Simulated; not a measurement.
For cubic perovskite BaTiO₃ (cubic high-temperature phase), PBEsol (plane waves, PAW) gives:

| Property | Result |
|---|---|
| lattice constant a | 3.970 Å |
| bulk modulus | 180 GPa |
| band gap at the measured cell | 1.77 eV |
| elastic constant C11 | 319 GPa |
| elastic constant C44 | 126 GPa |
| Voigt–Reuss–Hill shear modulus | 117 GPa |
| formation enthalpy | -3.221 eV/atom |

Problem. What does HSE06 (PAW) give for the same quantities?

Solution. 
- lattice constant a: 3.977 Å (increases by 0.2 %)
- bulk modulus: 186 GPa (rises by 3.3 %)
- band gap at the measured cell: 3.21 eV (increases by 1.44 eV)
- elastic constant C11: 320 GPa (stays essentially unchanged)
- elastic constant C44: 138 GPa (goes up by 9.5 %)
- Voigt–Reuss–Hill shear modulus: 122 GPa (goes up by 4.3 %)
- formation enthalpy: -3.224 eV/atom (moves by -0.003 eV/atom)

For comparison: bulk modulus 162 GPa (measured, temperature not stated, no zero-point or thermal correction, sources range from 162 to 173; as tabulated in Matsushita et al. (2011), arXiv:1104.2769); band gap 3.2 eV (measured, temperature not stated, not corrected to a static lattice; as tabulated in Matsushita et al. (2011), arXiv:1104.2769).

Changes are worked out from the printed values.

Unless a cell is named, each level is at its own relaxed cell (PBEsol 12.51, HSE06 12.58 Å³/atom).

Levels without +SOC have no spin–orbit coupling; where heavier elements are present it shifts gaps, mostly down, and can invert bands. Density-functional gaps are differences of (generalised) Kohn–Sham levels.

Caveats: hybrids on metals are sensitive to the k mesh and can open a false gap (HSE06); the relaxation could not lower the start's symmetry, so the cell can be a saddle point above a distorted one (PBEsol, HSE06). The program's density-functional and Hartree–Fock values are scalar-relativistic unless marked +SOC, with PAW data made under PBE.
